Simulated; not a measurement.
LiTaO3 (R3c, No. 161), treated with r²SCAN+rVV10 (plane waves, PAW).

Numerical settings: plane-wave cutoff 560 eV, 8×8×8 k mesh, Fermi–Dirac smearing 0.01 eV, scalar-relativistic PAW data made under PBE.

Cell (relaxed at this level):

```cif
data_Li2O6Ta2
_chemical_formula_sum 'Li2 Ta2 O6'
_space_group_name_H-M_alt 'P 1'
_space_group_IT_number 1
_cell_length_a 5.45476
_cell_length_b 5.45476
_cell_length_c 5.45476
_cell_angle_alpha 55.918
_cell_angle_beta 55.918
_cell_angle_gamma 55.918
loop_
_space_group_symop_operation_xyz
  'x, y, z'
loop_
_atom_site_label
_atom_site_type_symbol
_atom_site_fract_x
_atom_site_fract_y
_atom_site_fract_z
_atom_site_occupancy
Li1 Li 0.71715 0.71715 0.71715 1
Li2 Li 0.21715 0.21715 0.21715 1
Ta1 Ta 0.00056 0.00056 0.00056 1
Ta2 Ta 0.50056 0.50056 0.50056 1
O1 O 0.77557 0.38645 0.13208 1
O2 O 0.13208 0.77557 0.38645 1
O3 O 0.38645 0.13208 0.77557 1
O4 O 0.63208 0.88645 0.27557 1
O5 O 0.88645 0.27557 0.63208 1
O6 O 0.27557 0.63208 0.88645 1
```

Task: Give the computed band gap.

Result: 
* **band gap**: 4.39 eV (on the SCF k mesh)

Measured, for comparison: band gap 3.93 eV (temperature not stated, no zero-point or thermal correction, experimental column, as cited; as tabulated in Simsek et al. (2012), arXiv:1204.4024).

Spin–orbit coupling is not included.

Cost on a shared machine: around 3 core-minutes (rough).

The program is an electronic-structure code.
